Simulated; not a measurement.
For rock-salt SrTe, B3LYP (VWN-RPA form) (PAW) gives:

* **lattice parameter a**: 6.789 Å
* **bulk modulus B0**: 31.8 GPa
* **cohesive energy**: 3.49 eV/atom
* **band gap at the measured cell (a = 6.640 Å)**: 2.95 eV

Q: What does Hartree–Fock (PAW) give for the same quantities?

A: 
- lattice constant a: 6.943 Å (grows by 2.3 %)
- bulk modulus: 30.1 GPa (shrinks by 5.3 %)
- cohesive energy: 3.00 eV/atom (falls by 0.49 eV/atom)
- band gap at the measured cell: 7.69 eV (grows by 4.74 eV)

For comparison: lattice constant a 6.659 Å (measured, temperature not stated, not corrected to a static lattice, our sources range from 6.640 to 6.659; as tabulated in Roshan et al. (2021), arXiv:2110.13857); bulk modulus 39.5 GPa (measured, temperature not stated, not corrected to a static lattice; as tabulated in Roshan et al. (2021), arXiv:2110.13857).

Changes are worked out from the printed values.

Unless a cell is named, each level is at its own relaxed cell (B3LYP (VWN-RPA form) 39.11, Hartree–Fock 41.84 Å³/atom).

Levels without +SOC leave out spin–orbit coupling, which shifts energies and cells of such heavy elements.

Spin–orbit coupling is included only where a level's name says +SOC; with heavier elements it mostly lowers gaps and can invert bands. Density-functional gaps are differences of (generalised) Kohn–Sham levels.

Caveats: Hartree–Fock's cell is over a tenth larger in volume than the published one of the same rock-salt phase, as it leaves out electron correlation, dispersion included. The program's density-functional and Hartree–Fock values are scalar-relativistic unless marked +SOC, with PAW data made under PBE.
